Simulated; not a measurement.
Ba:
```
Ba
1.0
   -2.37562     2.37562     2.37562
    2.37562    -2.37562     2.37562
    2.37562     2.37562    -2.37562
Ba
1
Direct
  0.00000   0.00000   0.00000
```

Relaxed with LDA. Special points in fractions of this cell's reciprocal vectors: Γ (0.000, 0.000, 0.000); H (0.500, -0.500, 0.500); N (0.000, 0.000, 0.500); P (0.250, 0.250, 0.250).

Problem. List the band energies nearest the Fermi level at these points for LDA (plane waves, PAW).

Solution. In eV from the Fermi level; about four levels below and three above (degenerate sets whole), none deeper than 8.9 eV; points with the same levels are listed once.

```csv
k,below,above
Γ,-2.81,1.95 1.95 1.95
H,-0.77 -0.77,4.62 4.62 4.62
N,-1.02,0.62 1.85 3.66
P,–,0.70 0.70 0.70
```

Space group Im-3m (bcc (W type)). The cell was relaxed with LDA under the symmetry of its start. The volume lies 14 % below the measured one (static lattice; 0 K; as given in Gábor I. Csonka, John P. Perdew, Adrienn Ruzsinszky et al., Physical Review B (2009), arXiv:0903.4037). Scalar-relativistic: spin–orbit coupling is off unless named, which matters more the heavier the elements.

Potentials: the earlier of the program's two PAW sets. The files were generated under PBE; for other functionals the program regenerates the frozen cores, and for LDA and PBEsol the local potential too.
